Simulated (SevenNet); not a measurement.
Rock-salt RbF, treated with the machine-learned potential SevenNet-l3i5 (trained on PBE and PBE+U data).

The volume scan:

```csv
V (Å³/atom),E − E_lowest (meV/atom),P (GPa)
22.272,6.96,1.662
22.627,3.80,1.189
22.983,1.65,0.760
23.338,0.41,0.366
23.693,0.00,0.004
24.049,0.37,-0.330
24.404,1.45,-0.638
24.760,3.18,-0.919
25.115,5.51,-1.176
```

Question: Estimate the bulk modulus from the pressures at 23.338 and 24.049 Å³/atom, and compare it with a fit to all energies.

Answer: B = −V dP/dV. Between V = 23.338 and 24.049 Å³/atom, dP/dV = (-0.330 − (0.366))/(24.049 − 23.338) = -0.979 GPa per Å³/atom; at the midpoint 23.694 Å³/atom this gives B ≈ 23.2 GPa. The third-order Birch–Murnaghan fit gives V0 = 23.697 Å³/atom, B0 = 23.2 GPa, B′ = 4.6, which lies within 1 % of that estimate.

Measured, for comparison: bulk modulus 30.1 GPa (4 K, no zero-point or thermal correction; as tabulated in Doll and Stoll (1998), arXiv:cond-mat/9801031). Computed less measured: bulk modulus -23 %.

A machine-learned potential is trained on density-functional data: it inherits that level's misses and adds fitting errors of its own.

Note: this model's volume lies 5 % above that of the starting cell (a measured, published or database cell).

The result took very roughly 3 core-seconds.
